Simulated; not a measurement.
YN (rock salt, Fm-3m), DFT-r²SCAN with PAW potentials, all energies at zero smearing, with the estimated change up to a 700 eV cutoff added, with one set of potentials and settings (totals compare only within such a set). Cell of 2 atoms (1 Y, 1 N): -4248.501 eV.

```json
[
 {"element": "Y", "reference phase": "P6_3/mmc, 2 atoms in the cell", "E (eV/atom)": "-3859.7274"},
 {"element": "N", "reference phase": "Pa-3, 8 atoms in the cell", "E (eV/atom)": "-384.8341"}
]
```

Formation energy per atom, worked out: (-4248.501 − 1×(-3859.7274) − 1×(-384.8341))/2 = -1.970 eV/atom (-190 kJ per mol of atoms), at 0 K, without zero-point energy or fitted corrections.

Measured, for comparison: ΔH_f (eV/atom) -1.55 [room temperature; 298 K; as given in Rico Friedrich, Stefano Curtarolo, The Journal of Chemical Physics (2024), arXiv:2310.18187] against -1.97. The calculation is for a static lattice.

Symmetry was held in the r²SCAN relaxation. No spin polarisation was allowed. The references are the lowest solids computed at this level, not always the standard phases (solids in place of the gases).

Potentials: the earlier of the program's two PAW sets. The files were generated under PBE; for other functionals the program regenerates the frozen cores, and for LDA and PBEsol the local potential too.
